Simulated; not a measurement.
According to the unnamed program at the PBE+D3(BJ) level (PAW), PbO in the tetragonal phase (P4/nmm; Pb on 2c, O on 2a) relaxes to a = 4.034 Å, c = 4.995 Å. O has 4 nearest neighbours from 2.34 Å (tetrahedral). Against the elements it lies at -1.08 eV/atom, with no fitted shifts.

It is gapped at this level: 1.27 eV (indirect). The screened hybrid HSE06 puts the gap at 1.97 eV. Gap from PBE+D3(BJ) with spin–orbit coupling: 1.23 eV.

Perturbation theory gives ε∞ = 6.82 (xx = yy), 6.11 (zz). Letting the ions move raises it to ε0 = 21.2 (xx = yy), 8.95 (zz). Born charges are Pb +2.87, O -2.87 e. The phonon dispersion is stable (no imaginary branch). Without the LO–TO term the highest mode at Γ lies at 395 cm^-1. Bader charges are Pb +1.16, O -1.16 e.

Measured, for comparison: gap (eV) 2.03 [optical gap; temperature not stated; as given in Jiangang He, Cesare Franchini, Journal of Physics Condensed Matter (2017), arXiv:1706.08159] against 1.27 (1.23 with spin–orbit coupling); HSE06 1.97; a (Å) 3.975 [room temperature; as given in P. Canepa, P. Ugliengo, M. Alfredsson, The Journal of Physical Chemistry C (2012), arXiv:1204.2842] against 4.034; c (Å) 5.023 [room temperature; as given in P. Canepa, P. Ugliengo, M. Alfredsson, The Journal of Physical Chemistry C (2012), arXiv:1204.2842] against 4.995. The calculation is for a static lattice.

The PBE+D3(BJ) relaxation kept the symmetry of its start. The references are the lowest solids computed at this level, not always the standard phases (solids in place of the gases). Spin–orbit coupling is left out wherever it is not named.

Potentials: the later of the program's two PAW sets.
